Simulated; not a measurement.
Results of r²SCAN (plane waves, PAW) for chalcopyrite AgGaS2.

Settings: plane-wave cutoff 560 eV, 8×8×8 k mesh, Fermi–Dirac smearing 0.01 eV, no spin polarisation, scalar-relativistic PAW data made under PBE.

Computed points:

| V (Å³/atom) | E − E_lowest (meV/atom) |
|---|---|
| 20.662 | 7.84 |
| 21.092 | 1.87 |
| 21.523 | 0.00 |
| 21.953 | 1.80 |
| 22.383 | 6.88 |

Problem. What bulk modulus B0 and pressure derivative B′ does a third-order Birch–Murnaghan fit give?

Solution. V0 = 21.518 Å³/atom, B0 = 68.3 GPa, B′ = 4.7 (fit to the energies at full precision).

Shape and atoms are relaxed at each volume.

Measured, for comparison: bulk modulus 67 GPa (temperature not stated, not corrected to a static lattice, sources range from 60.0 to 72.2; as tabulated in Toher et al. (2017), arXiv:1611.05714). Computed less measured: bulk modulus +1.9 % (inside the range of the sources held). A static lattice is as a rule a little smaller and stiffer than an uncorrected measurement, which can account for part of this in the bulk modulus.

Static lattice: no zero-point or thermal effects.

The result took about 50 core-minutes (a rough figure).
